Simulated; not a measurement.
In PBE (plane waves, PAW), NaI in the rock salt structure (Fm-3m) relaxes to a = 6.528 Å. Na has 6 nearest neighbours from 3.26 Å (octahedral); I has 6 nearest neighbours from 3.26 Å (octahedral). Against the elements it lies at -1.28 eV/atom, with no fitted shifts.

The Kohn–Sham gap is 3.58 eV (direct). The valence maximum lies at Γ and the conduction minimum at Γ. HSE06 on the same cell gives 4.60 eV. Gap from PBE with spin–orbit coupling: 3.24 eV. Electrons at the band edge weigh 0.27 mₑ (isotropic).

The bulk modulus is 15.1 GPa. The relaxed-ion elastic constants in GPa are C11 = 29.6, C12 = 7.9, C44 = 7.0. The elastic constants imply a Debye temperature near 155 K. Perturbation theory gives ε∞ = 3.33. Letting the ions move raises it to ε0 = 8.31. Born charges are Na +1.21, I -1.21 e. The phonon dispersion is stable (no imaginary branch). Without the LO–TO term the highest mode at Γ lies at 103 cm⁻¹. Bader charges are Na +0.86, I -0.86 e.

Measured, for comparison: gap (eV) 5.90 [temperature not stated; as given in arXiv:2211.14644] against 3.58 (3.24 with spin–orbit coupling); HSE06 4.60; a (Å) 6.409 [0 K or low temperature; as given in Klaus Doll, Hermann Stoll, Physical review. B, Condensed matter (1998), arXiv:cond-mat/9801031] against 6.528; B₀ (GPa) 17.9 [0 K or low temperature; 4 K; as given in Klaus Doll, Hermann Stoll, Physical review. B, Condensed matter (1998), arXiv:cond-mat/9801031] against 15.1. The calculation is for a static lattice.

The cell was relaxed with PBE under the symmetry of its start. The references are the lowest solids computed at this level, not always the standard phases. Scalar-relativistic: spin–orbit coupling is off unless named, which matters more the heavier the elements.

Potentials: the later of the program's two PAW sets.
